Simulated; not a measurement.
Data sheet: Ta₂C (DFT)

Ta₂C:
```cif
data_CTa2
_chemical_formula_sum 'Ta2 C1'
_space_group_name_H-M_alt 'P-3m1'
_space_group_IT_number 164
_space_group_name_Hall '-P 3 2"'
_cell_length_a 3.12144
_cell_length_b 3.12144
_cell_length_c 4.96239
_cell_angle_alpha 90.000
_cell_angle_beta 90.000
_cell_angle_gamma 120.000
loop_
_atom_site_label
_atom_site_type_symbol
_atom_site_symmetry_multiplicity
_atom_site_Wyckoff_symbol
_atom_site_fract_x
_atom_site_fract_y
_atom_site_fract_z
_atom_site_occupancy
Ta1 Ta 2 d 0.33333 0.66667 0.25293 1
C1 C 1 a 0.00000 0.00000 0.00000 1
```

Space group P-3m1 (No. 164); conventional cell a = b = 3.1214 Å, c = 4.9624 Å, α = β = 90.00°, γ = 120.00°.

Method: DFT-PBE with PAW potentials. Geometry: relaxed at this level of theory. Other levels are named where they apply.

Cell and energy:

* **Volume per atom**: 13.96 Å³
* **Density**: 14.83 g/cm³
* **Formation energy from the elements (no fitted shifts)**: -0.62 eV/atom

Electronic structure:

- Electronic character = metallic (no gap)
- Density of states at the Fermi level = 0.20 states/eV per atom (mean over ±0.08 eV)

Mechanics:

- Bulk modulus (Birch–Murnaghan fit) = 2570 kbar
- Pressure derivative B′ = 4.4

Measured values beside these (the calculation is for a static lattice, so differences also hold thermal and zero-point effects unless the basis says static lattice):

| quantity | measured | PBE | basis and source |
|---|---|---|---|
| ΔH_f (eV/atom) | -0.72 | -0.62 | room temperature; 298 K; as given in Amanda Wang, Ryan Kingsbury, Matthew McDermott et al., Scientific Reports (2021), doi:10.1038/s41598-021-94550-5 |

The workflow started from an entry of the Crystallography Open Database (COD, 293 K). Its standing as an ambient phase is unchecked. The PBE relaxation kept the symmetry of its start; its stability against distortions is not shown here. The run is not spin-polarised. The references are the lowest solids computed at this level, not always the standard phases. Scalar-relativistic: spin–orbit coupling is off unless named, which matters more the heavier the elements.

Potentials: the later of the program's two PAW sets.
